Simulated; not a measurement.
**Property card for Sr**

Sr:
Space group Fm-3m (No. 225); a = b = c = 5.783 Å, α = β = γ = 90.00°

| atom | site | symmetry | x | y | z |
|---|---|---|---|---|---|
| Sr | 4a | m-3m | 0.0000 | 0.0000 | 0.0000 |
(The calculation used a cell of 1 atom; values per cell refer to that cell.)

Space group Fm-3m (No. 225), fcc (Cu type); conventional cell a = b = c = 5.783 Å, α = β = γ = 90.00°.

Method: DFT-LDA with PAW potentials. Geometry: relaxed at this level of theory. Other levels are named where they apply.

### Cell and energy

- Volume per atom = 48.36 Å³
- Density = 3.01 g/cm³

### Electronic structure

* **Electronic character**: metallic (no gap)
* **Density of states at the Fermi level**: 0.37 states/eV per atom (mean over ±0.08 eV)

Measured values beside these (the calculation is for a static lattice, so differences also hold thermal and zero-point effects unless the basis says static lattice):

| quantity | measured | LDA | basis and source |
|---|---|---|---|
| a (Å) | 6.045 | 5.783 | static lattice; 0 K; as given in Gábor I. Csonka, John P. Perdew, Adrienn Ruzsinszky et al., Physical Review B (2009), arXiv:0903.4037 |

The LDA relaxation kept the symmetry of its start. The volume lies 12 % below the measured one (static lattice; 0 K; as given in Gábor I. Csonka, John P. Perdew, Adrienn Ruzsinszky et al., Physical Review B (2009), arXiv:0903.4037). Scalar-relativistic: spin–orbit coupling is off unless named, which matters more the heavier the elements.

Potentials: the earlier of the program's two PAW sets. The files were generated under PBE; for other functionals the program regenerates the frozen cores, and for LDA and PBEsol the local potential too.
